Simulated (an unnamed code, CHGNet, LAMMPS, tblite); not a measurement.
**How well does each level of theory give the lattice constant a of zinc-blende HgS (metastable phase)?**

Reference value: 5.841 Å (measured, 295 K, no zero-point or thermal correction; as tabulated in Cardona et al. (2009), arXiv:0908.2634).

| level (code) | value (Å) | difference (%) |
|---|---|---|
| Stillinger–Weber CdTeZnSeHgS0.sw (LAMMPS) | 5.858 | +0.29 |
| IPEA1-xTB (tblite) | 5.850 | +0.15 |
| CHGNet 0.3.0 | 6.000 | +2.72 |
| PBE (unnamed code) | 5.991 | +2.57 |
| PBE-D4 (unnamed code) | 5.915 | +1.27 |
| HSE06 (unnamed code) | 5.923 | +1.40 |
| Hartree–Fock (unnamed code) | 6.062 | +3.78 |

Leaving aside Stillinger–Weber CdTeZnSeHgS0.sw (doubt noted below), IPEA1-xTB (doubt noted below): Closest of the ranked levels: PBE-D4 (+1.27 %). Among them Hartree–Fock (+3.78 %) misses by most. All 5 levels lie above the reference.

The measured value isn't corrected to a static lattice, so vibrations enter the comparison. A static lattice is as a rule a little smaller than the measured one.  Density-functional levels without +SOC have no spin–orbit coupling. Stillinger–Weber CdTeZnSeHgS0.sw: the potential file covers more elements than this solid holds. IPEA1-xTB: this parameter set was refitted to ionisation energies, not structures. IPEA1-xTB: the run uses a supercell at the zone centre in place of a k mesh, and its loose force threshold was met at the starting cell (5.850 Å, with a pressure of 0.1 GPa left), so the value printed is the start's and only near this level's own minimum. Hartree–Fock: the cell's volume is over a tenth larger than the published one: the level's own overestimate first of all, though another phase or state, or a fault of the published cell, is possible. Cutoffs and k meshes differ between the levels. The unnamed code's density-functional and Hartree–Fock values are scalar-relativistic unless marked +SOC, with PAW data made under PBE.

Empirical potentials (Stillinger–Weber CdTeZnSeHgS0.sw) are fitted to chosen data: where that held the value shown, agreement is built in, and what lay outside the fit can be far off. Machine-learned potentials (CHGNet 0.3.0) are trained on DFT data: a solid inside that data is no test of them.

Differences are worked out from the printed values.

The unnamed code is a program for electronic structure.
